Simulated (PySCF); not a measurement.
# C2H2 (acetylene): SVWN5/STO-3G

What is the vertical ionisation energy of C2H2 (acetylene) at SVWN5/STO-3G? Input form: a Python script.

The results are computed with PySCF 2.14.0.

9 further runs of the same task are left out: 3 that didn't finish, 6 set aside as unsound or not needed.

**Measured values to compare with.**

From NIST CCCBDB, for the gas: vertical ionisation energy 11.49 eV.

The results are compared with them further down.

## 1. The structure to begin with

C2H2 has 4 atoms, charge 0, and is taken as a singlet. As SMILES, `C#C`. Geometry: relaxed at PBE0-D4/def2-TZVP.

Bond lengths: C1–C2 1.197 Å, C1–H3 1.065 Å, C2–H4 1.065 Å. Angles: C1–C2–H4 180.0°, C2–C1–H3 180.0°.

## 2. A single-point energy at SVWN5/STO-3G

File calc.py:

```python
from pyscf import gto, dft

mol = gto.M(
    atom='''
C        0.155500      -0.542100       0.200400
C       -0.155500       0.542100      -0.200400
H        0.432200      -1.506500       0.556900
H       -0.432200       1.506500      -0.556900
''',
    charge=0,
    max_memory=1860,
    basis='sto-3g',
    verbose=4,
)

mf = dft.RKS(mol, xc='svwn')
mf.grids.level = 5
mf.conv_tol = 1e-10
mf.kernel()
if not mf.converged:
    mf = mf.newton().run(mf.mo_coeff, mf.mo_occ)

energy = mf.e_tot
print(f'total energy: {energy:.8f} hartree')
```

Started as:

```
OMP_NUM_THREADS=1 python calc.py
```

Log:

```text
PySCF version 2.14.0

[INPUT] num. atoms = 4
[INPUT] num. electrons = 14
[INPUT] charge = 0
[INPUT] spin (= nelec alpha-beta = 2S) = 0
[INPUT] symmetry False subgroup None
[INPUT] Mole.unit = angstrom
[INPUT] Symbol           X                Y                Z      unit          X                Y                Z       unit  Magmom
[INPUT]  1 C      0.155500000000  -0.542100000000   0.200400000000 AA    0.293852412370  -1.024420532127   0.378701115363 Bohr   0.0
[INPUT]  2 C     -0.155500000000   0.542100000000  -0.200400000000 AA   -0.293852412370   1.024420532127  -0.378701115363 Bohr   0.0
[INPUT]  3 H      0.432200000000  -1.506500000000   0.556900000000 AA    0.816739631037  -2.846872406657   1.052388478770 Bohr   0.0
[INPUT]  4 H     -0.432200000000   1.506500000000  -0.556900000000 AA   -0.816739631037   2.846872406657  -1.052388478770 Bohr   0.0

nuclear repulsion = 24.845404823088
number of shells = 8
number of NR pGTOs = 36
number of NR cGTOs = 12
basis = sto-3g
ecp = {}

******** <class 'pyscf.dft.rks.RKS'> ********
method = RKS
initial guess = minao
damping factor = 0
level_shift factor = 0
DIIS = <class 'pyscf.scf.diis.CDIIS'>
diis_start_cycle = 1
diis_space = 8
diis_damp = 0
SCF conv_tol = 1e-10
SCF conv_tol_grad = None
SCF max_cycles = 50
direct_scf = True
direct_scf_tol = 1e-13
XC library pyscf.dft.libxc version 7.0.0
    S. Lehtola, C. Steigemann, M. J.T. Oliveira, and M. A.L. Marques.,  SoftwareX 7, 1–5 (2018)
XC functionals = svwn
    P. A. M. Dirac.,  Math. Proc. Cambridge Philos. Soc. 26, 376 (1930)
    F. Bloch.,  Z. Phys. 57, 545 (1929)
    S. H. Vosko, L. Wilk, and M. Nusair.,  Can. J. Phys. 58, 1200 (1980)
radial grids:
    Treutler-Ahlrichs [JCP 102, 346 (1995); DOI:10.1063/1.469408] (M4) radial grids

becke partition: Becke, JCP 88, 2547 (1988); DOI:10.1063/1.454033
pruning grids: <function nwchem_prune>
grids dens level: 5
symmetrized grids: False
atomic radii adjust function: <function treutler_atomic_radii_adjust>
small_rho_cutoff = 0
Set gradient conv threshold to 1e-05
Initial guess from minao.
tot grids = 133040
init E= -75.7494462928518
  HOMO = -0.278350766360747  LUMO = 0.05693055239275  gap/eV = 9.12347
cycle= 1 E= -75.6109500699224  delta_E= 0.138  |g|= 0.14  |ddm|= 2.82
  HOMO = -0.166420681078514  LUMO = 0.15754732442705  gap/eV = 8.81562
cycle= 2 E= -75.6162190263155  delta_E= -0.00527  |g|= 0.0807  |ddm|= 0.38
  HOMO = -0.193290868664461  LUMO = 0.130672924778791  gap/eV = 8.81550
cycle= 3 E= -75.6187472327442  delta_E= -0.00253  |g|= 0.00135  |ddm|= 0.136
  HOMO = -0.193238565888838  LUMO = 0.13087352345234  gap/eV = 8.81954
cycle= 4 E= -75.6187478179309  delta_E= -5.85e-07  |g|= 1.62e-05  |ddm|= 0.00197
  HOMO = -0.193240436699259  LUMO = 0.130868408173496  gap/eV = 8.81945
cycle= 5 E= -75.6187478179998  delta_E= -6.89e-11  |g|= 3.1e-07  |ddm|= 2.32e-05
  HOMO = -0.193240390616131  LUMO = 0.130868434330471  gap/eV = 8.81945
Extra cycle  E= -75.6187478179998  delta_E=    0  |g|= 1.8e-07  |ddm|= 8.57e-07
converged SCF energy = -75.6187478179998
total energy: -75.61874782 hartree
```

It took 0.92 s on 1 thread of Arm Neoverse V2, shared host; peak memory 0.13 GiB.

## 3. The doublet cation

File geometry.xyz:

```xyz
4
C2H2
C      0.155500    -0.542100     0.200400
C     -0.155500     0.542100    -0.200400
H      0.432200    -1.506500     0.556900
H     -0.432200     1.506500    -0.556900
```

File input.py:

```python
from pyscf import gto, dft

mol = gto.M(
    atom='geometry.xyz',
    basis='sto-3g',
    spin=1,
    max_memory=1860,
    verbose=3,
    charge=1,
)

mf = dft.UKS(mol)
mf.xc = 'svwn'
mf.conv_tol = 1e-10
mf.grids.level = 5
mf.kernel()
if not mf.converged:
    mf = mf.newton().run(mf.mo_coeff, mf.mo_occ)

e_final = mf.e_tot
print('E(%s) = %.9f' % ('SVWN5', e_final))
```

Started as:

```
OMP_NUM_THREADS=1 python input.py
```

Log:

```text
converged SCF energy = -75.2172161498101  <S^2> = 0.75070106  2S+1 = 2.0007009
E(SVWN5) = -75.217216150
```

It took 1.2 s on 1 thread of Arm Neoverse V2, shared host; peak memory 0.13 GiB.

## 4. Results

At SVWN5/STO-3G:

```
                                          quantity         value
                        singlet C2H2: total energy  -75.61875 Eh
                       singlet C2H2: dipole moment        0.00 D
                         singlet C2H2: HOMO energy      -5.26 eV
                         singlet C2H2: LUMO energy       3.56 eV
                       singlet C2H2: HOMO–LUMO gap       8.82 eV
                      doublet cation: total energy  -75.21722 Eh
doublet cation: HOMO energy (highest over α and β)     -16.55 eV
 doublet cation: LUMO energy (lowest over α and β)     -16.50 eV
                              doublet cation: ⟨S²⟩         0.751
vertical ionisation energy (to the doublet cation)     10.926 eV
```

What this shows: Removing an electron at fixed nuclei costs 10.93 eV (252 kcal/mol). −ε(HOMO) before ionisation, 5.26 eV, is 5.67 eV below this ionisation energy. The measured vertical value is 11.49 eV (NIST CCCBDB): this level is 0.56 eV (5 %) too low. In a minimal basis such a difference can be off by several eV, whatever the method. Mulliken charges (singlet C2H2) run from -0.14 on C1 to +0.14 on H3; they depend strongly on the basis.
